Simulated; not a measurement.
# B2+ (quartet): wave-function methods side by side at distance B1–B2 = 1.811 Å, cc-pVTZ, part 2 of 2

Gaussian basis; cc-pVTZ, core rule «outside noble gas», up to 2 orbitals frozen. Earlier steps stand in the parts before.

### Step 9. CASSCF and MRCISD+Q, 5 electrons in 5 orbitals

Input file in.yaml:

```yaml
crystal:
  periodic: [false, false, false]
  atoms:
    - {symbol: B, position_ang: [0.000000, 0.000000, 0.000000]}
    - {symbol: B, position_ang: [0.000000, 0.000000, 1.811000]}
basis:
  gaussian: {orbitals: cc-pVTZ}
total_charge: 1
magnetization: {spin_polarized: false, initial_magnetization: 3}
correlation: {method: fic_mrcisd_q, electrons: outside_noble_gas, active_space: {window: {electrons: 5, orbitals: 5}}}
```

Started as:

```sh
$ dft run in.yaml --threads 1 --pin off --events-out ev --progress --plain --max-ram 2393MiB
```

The program printed, shortened:

```text
Functional definition: HF
  name "HF"
  cite "Fock, Z. Phys. 61, 126 (1930) doi:10.1007/BF01340294"
  parent pbe
[...]
363 factors; integrals over basis functions are off by at most 6.9e-4 eV
[...]
mean field -1328.57993600 eV, -48.8244121043 hartree, gradient 1.8e-6 eV, S^2 3.750000; 12 other end points of the search recorded, 0 dependent functions left out
reference -1328.57993600 eV, -48.8244121043 hartree; 6, 3 occupied and 54, 57 virtual orbitals, 363 factors
state -1329.00620021 eV, -48.8400770249 hartree
contracted CI cycle   1: correlation 0.00000000 eV, 0.0000000000 hartree, residual 1.05e1 eV
contracted CI cycle   2: correlation -1.91625406 eV, -0.0704210378 hartree, residual 2.79e0 eV
contracted CI cycle   3: correlation -2.06222179 eV, -0.0757852531 hartree, residual 9.80e-1 eV
contracted CI cycle   4: correlation -2.08112329 eV, -0.0764798703 hartree, residual 3.48e-1 eV
contracted CI cycle   5: correlation -2.08345272 eV, -0.0765654753 hartree, residual 1.25e-1 eV
contracted CI cycle   6: correlation -2.08375180 eV, -0.0765764663 hartree, residual 4.57e-2 eV
contracted CI cycle   7: correlation -2.08379167 eV, -0.0765779313 hartree, residual 1.63e-2 eV
contracted CI cycle   8: correlation -2.08379764 eV, -0.0765781509 hartree, residual 7.60e-3 eV
contracted CI cycle   9: correlation -2.08379907 eV, -0.0765782032 hartree, residual 3.51e-3 eV
contracted CI cycle  10: correlation -2.08379933 eV, -0.0765782128 hartree, residual 1.35e-3 eV
contracted CI cycle  11: correlation -2.08379936 eV, -0.0765782141 hartree, residual 5.17e-4 eV
state -1329.00620021 eV, -48.8400770249 hartree; corrected -1331.21279740 eV, -48.9211679759 hartree
Total energy: -1331.21279740 eV, -48.9211679759 hartree
```

It took 2.2 s on 1 thread of Arm Neoverse V1, shared host.

From the report: 12 determinants; active occupations 1.97, 1.01, 1.00, 0.99, 0.03.

### Step 10. CASSCF and NEVPT2, 5 electrons in 5 orbitals

in.yaml, as its differences from that of step 9:

```diff
@@ -9,2 +9,2 @@
 magnetization: {spin_polarized: false, initial_magnetization: 3}
-correlation: {method: fic_mrcisd_q, electrons: outside_noble_gas, active_space: {window: {electrons: 5, orbitals: 5}}}
+correlation: {method: sc_nevpt2, electrons: outside_noble_gas, active_space: {window: {electrons: 5, orbitals: 5}}}
```

Launched as before.

The program printed:

```text
Functional definition: HF
  name "HF"
  cite "Fock, Z. Phys. 61, 126 (1930) doi:10.1007/BF01340294"
  parent pbe
  exchange = exact_x
  correlation = 0
363 factors; integrals over basis functions are off by at most 6.9e-4 eV
mean field evaluation 1: about -1326.2098 eV, gradient 6.3e0 eV
mean field evaluation 2: about -1326.2171 eV, gradient 6.3e0 eV
mean field evaluation 4: about -1326.4619 eV, gradient 2.8e-1 eV
mean field evaluation 8: about -1326.4625 eV, gradient 2.9e-6 eV
mean field evaluation 16: about -1327.5930 eV, gradient 2.4e0 eV
mean field evaluation 32: about -1326.9338 eV, gradient 2.2e0 eV
mean field evaluation 64: about -1328.5222 eV, gradient 8.3e-1 eV
mean field -1328.57993600 eV, -48.8244121043 hartree, gradient 1.8e-6 eV, S^2 3.750000; 12 other end points of the search recorded, 0 dependent functions left out
reference -1328.57993600 eV, -48.8244121043 hartree; 6, 3 occupied and 54, 57 virtual orbitals, 363 factors
state -1329.00620021 eV, -48.8400770249 hartree
state -1329.00620021 eV, -48.8400770249 hartree; corrected -1330.50400114 eV, -48.8951201939 hartree
Total energy: -1330.50400114 eV, -48.8951201939 hartree
```

Wall time 1.8 s (1 thread of Arm Neoverse V1, shared host).

From the report: 12 determinants; active occupations 1.97, 1.01, 1.00, 0.99, 0.03.

### Step 11. CASSCF and MRCISD+Q, 5 electrons in 8 orbitals

in.yaml, as its differences from that of step 10:

```diff
@@ -9,2 +9,2 @@
 magnetization: {spin_polarized: false, initial_magnetization: 3}
-correlation: {method: sc_nevpt2, electrons: outside_noble_gas, active_space: {window: {electrons: 5, orbitals: 5}}}
+correlation: {method: fic_mrcisd_q, electrons: outside_noble_gas, active_space: {window: {electrons: 5, orbitals: 8}, shells: [{species: B, l: s, shell: 2}, {species: B, l: p, shell: 2}]}}
```

The command is unchanged.

The program printed, shortened:

```text
Functional definition: HF
  name "HF"
  cite "Fock, Z. Phys. 61, 126 (1930) doi:10.1007/BF01340294"
  parent pbe
[...]
701 factors; integrals over basis functions are off by at most 1.3e-7 eV
[...]
mean field -1328.57994263 eV, -48.8244123479 hartree, gradient 1.4e-6 eV, S^2 3.750000; 12 other end points of the search recorded, 0 dependent functions left out
reference -1328.57994263 eV, -48.8244123479 hartree; 6, 3 occupied and 54, 57 virtual orbitals, 701 factors
state -1330.05613321 eV, -48.8786613511 hartree
contracted CI cycle   1: correlation 0.00000000 eV, 0.0000000000 hartree, residual 8.43e0 eV
contracted CI cycle   2: correlation -1.08716788 eV, -0.0399526826 hartree, residual 1.74e0 eV
contracted CI cycle   3: correlation -1.12954619 eV, -0.0415100569 hartree, residual 3.64e-1 eV
contracted CI cycle   4: correlation -1.13145711 eV, -0.0415802818 hartree, residual 8.52e-2 eV
contracted CI cycle   5: correlation -1.13156061 eV, -0.0415840854 hartree, residual 2.12e-2 eV
contracted CI cycle   6: correlation -1.13156690 eV, -0.0415843167 hartree, residual 5.35e-3 eV
contracted CI cycle   7: correlation -1.13156731 eV, -0.0415843315 hartree, residual 1.43e-3 eV
contracted CI cycle   8: correlation -1.13156734 eV, -0.0415843326 hartree, residual 3.98e-4 eV
state -1330.05613321 eV, -48.8786613511 hartree; corrected -1331.21525703 eV, -48.9212583659 hartree
Total energy: -1331.21525703 eV, -48.9212583659 hartree
Checks for a lower state left out: starts, orbital_swaps
```

It took 2.8 s on 1 thread of Arm Neoverse V1, shared host.

From the report: 70 determinants; active occupations 1.93, 1.01, 0.99, 0.98, 0.04, 0.03, 0.03, 0.01.

### Step 12. CASSCF and NEVPT2, 5 electrons in 8 orbitals

Input file in.yaml:

```yaml
crystal:
  periodic: [false, false, false]
  atoms:
    - {symbol: B, position_ang: [0.000000, 0.000000, 0.000000]}
    - {symbol: B, position_ang: [0.000000, 0.000000, 1.811000]}
basis:
  gaussian: {orbitals: cc-pVTZ}
total_charge: 1
magnetization: {spin_polarized: false, initial_magnetization: 3}
correlation: {method: sc_nevpt2, electrons: outside_noble_gas, active_space: {window: {electrons: 5, orbitals: 8}, shells: [{species: B, l: s, shell: 2}, {species: B, l: p, shell: 2}]}}
```

Same command.

The program printed, shortened:

```text
Functional definition: HF
  name "HF"
  cite "Fock, Z. Phys. 61, 126 (1930) doi:10.1007/BF01340294"
  parent pbe
[...]
701 factors; integrals over basis functions are off by at most 1.3e-7 eV
[...]
mean field -1328.57994263 eV, -48.8244123479 hartree, gradient 1.4e-6 eV, S^2 3.750000; 12 other end points of the search recorded, 0 dependent functions left out
reference -1328.57994263 eV, -48.8244123479 hartree; 6, 3 occupied and 54, 57 virtual orbitals, 701 factors
state -1330.05613321 eV, -48.8786613511 hartree
state -1330.05613321 eV, -48.8786613511 hartree; corrected -1330.94010588 eV, -48.9111467475 hartree
Total energy: -1330.94010588 eV, -48.9111467475 hartree
Checks for a lower state left out: starts, orbital_swaps
```

Wall time 1.3 s (1 thread of Arm Neoverse V1, shared host).

From the report: 70 determinants; active occupations 1.93, 1.01, 0.99, 0.98, 0.04, 0.03, 0.03, 0.01.

### Step 13. Full CI

Input file in.yaml:

```yaml
crystal:
  periodic: [false, false, false]
  atoms:
    - {symbol: B, position_ang: [0.000000, 0.000000, 0.000000]}
    - {symbol: B, position_ang: [0.000000, 0.000000, 1.811000]}
basis:
  gaussian: {orbitals: cc-pVTZ}
total_charge: 1
magnetization: {spin_polarized: false, initial_magnetization: 3}
correlation: {method: fci, electrons: outside_noble_gas}
```

The command is unchanged.

The program printed, shortened:

```text
Functional definition: HF
  name "HF"
  cite "Fock, Z. Phys. 61, 126 (1930) doi:10.1007/BF01340294"
  parent pbe
[...]
701 factors; integrals over basis functions are off by at most 1.3e-7 eV
[...]
mean field -1328.57994263 eV, -48.8244123479 hartree, gradient 1.4e-6 eV, S^2 3.750000; 12 other end points of the search recorded, 0 dependent functions left out
[...]
determinant -1328.57994263 eV, -48.8244123479 hartree, with singles and doubles -1331.10222433 eV, -48.9171044905 hartree
determinant -1326.46249836 eV, -48.7465977060 hartree, with singles and doubles -1330.21593082 eV, -48.8845338051 hartree
2 core orbitals not correlated: weight in the atoms' cores, before any rotation towards them, 1.000 or more for the frozen orbitals, at most 0.000 for the correlated occupied ones
reference -1328.57994263 eV, -48.8244123479 hartree; 4, 1 occupied and 54, 57 virtual orbitals, 701 factors
state -1331.22958899 eV, -48.9217850557 hartree
Total energy: -1331.22958899 eV, -48.9217850557 hartree
```

Wall time 5.6 min (1 thread of Arm Neoverse V1, shared host); peak memory 0.67 GiB.

From the report: 3,075,870 determinants, symmetry B3g.

### Step 14. How many determinants matter

Natural occupations of the FCI state about the gap (report; correlated orbitals 1 to 10): 1.911, 0.999, 0.982, 0.966, 0.043, 0.027, 0.026, 0.011, 0.006, 0.005. The count of effectively unpaired electrons, Σ n²(2 − n)², is 3.04; a single determinant of this spin has 3.

### Step 15. The ladder

The yardstick is full CI for this spin, exact in this basis with these frozen cores. Rows without a time are mean-field rows or come out of runs for another level: lower rungs of the coupled-cluster runs, CASSCF and MRCISD of the multireference runs, or the Hartree-Fock search. The times of RCCSD(T), UCCSD(T) include forces.

Differences are taken before rounding.

```csv
method,energy from the lowest ROHF (meV),from FCI (meV),time
ROHF,0.0,+2649.7,
UHF,-41.8,+2607.9,
RMP2,-1938.0,+711.7,
UMP2,-1938.7,+711.0,
CISD,-2508.3,+141.3,2.6 s
RCCSD,-2504.1,+145.5,
UCCSD,-2506.3,+143.4,
RCCSD(T),-2612.7,+37.0,3.9 s
UCCSD(T),-2613.4,+36.2,3.8 s
BCCD(T),-2612.7,+37.0,2 s
RCCSDT,-2644.8,+4.9,
UCCSDT,-2645.4,+4.3,
RCCSDT(Q),-2648.6,+1.0,20 s
UCCSDT(Q),-2649.2,+0.5,19 s
CASSCF pair,-426.3,+2223.4,
NEVPT2 pair,-1924.1,+725.6,1.8 s
MRCISD pair,-2510.1,+139.6,
MRCISD+Q pair,-2632.9,+16.8,2.2 s
CASSCF valence,-1476.2,+1173.5,
NEVPT2 valence,-2360.2,+289.5,1.3 s
MRCISD valence,-2607.8,+41.9,
MRCISD+Q valence,-2635.3,+14.3,2.8 s
FCI,-2649.7,0,5.6 min
```

Among the levels timed on like hardware and quicker than the yardstick, those that no quicker one beats, quickest first: NEVPT2 valence (1.3 s, +289.5 meV); BCCD(T) (2 s, +37.0 meV); MRCISD+Q pair (2.2 s, +16.8 meV); MRCISD+Q valence (2.8 s, +14.3 meV); UCCSDT(Q) (19 s, +0.5 meV).

### Step 16. Summary of results

The summary covers parts 1 to 2.

```
                         quantity                                                                                                               value
          FCI from the ROHF energy                                                                                                          -2.6497 eV
                    RMP2 from FCI                                                                                                          +711.7 meV
                    UMP2 from FCI                                                                                                          +711.0 meV
                   RCCSD from FCI                                                                                                          +145.5 meV
                RCCSD(T) from FCI                                                                                                           +37.0 meV
                UCCSD(T) from FCI                                                                                                           +36.2 meV
               RCCSDT(Q) from FCI                                                                                                            +1.0 meV
               UCCSDT(Q) from FCI                                                                                                            +0.5 meV
             NEVPT2 pair from FCI                                                                                                          +725.6 meV
           MRCISD+Q pair from FCI                                                                                                           +16.8 meV
          NEVPT2 valence from FCI                                                                                                          +289.5 meV
levels within 1 kcal/mol (43 meV)  RCCSD(T), UCCSD(T), BCCD(T), RCCSDT, UCCSDT, RCCSDT(Q), UCCSDT(Q), MRCISD+Q pair, MRCISD valence, MRCISD+Q valence
                    T1 diagnostic                                                                                                               0.025
   effectively unpaired electrons                                                                                                                3.04
```

RCCSD(T) lands +37.0 meV from the yardstick (1.4 % of the correlation energy). One determinant dominates. Of the multireference levels listed MRCISD+Q valence comes nearest in total energy (+14.3 meV), which doesn't show that its space is the better one. These misses are within one basis, not against nature; the frozen cores of restricted and unrestricted runs differ, which can shift their rows.

Levels on UHF freeze UHF's core orbitals, full CI those of ROHF, so the U rows can settle a little off it for that reason alone.

With open shells the CI space here admits some higher excitations, so it is larger than plain CISD.

UCCSDT(Q) reaches 0.5 meV from the reference in 19 s, where FCI took 5.6 min; the quickest level in the cost chart, NEVPT2 valence, takes 1.3 s and misses by 289.5 meV.
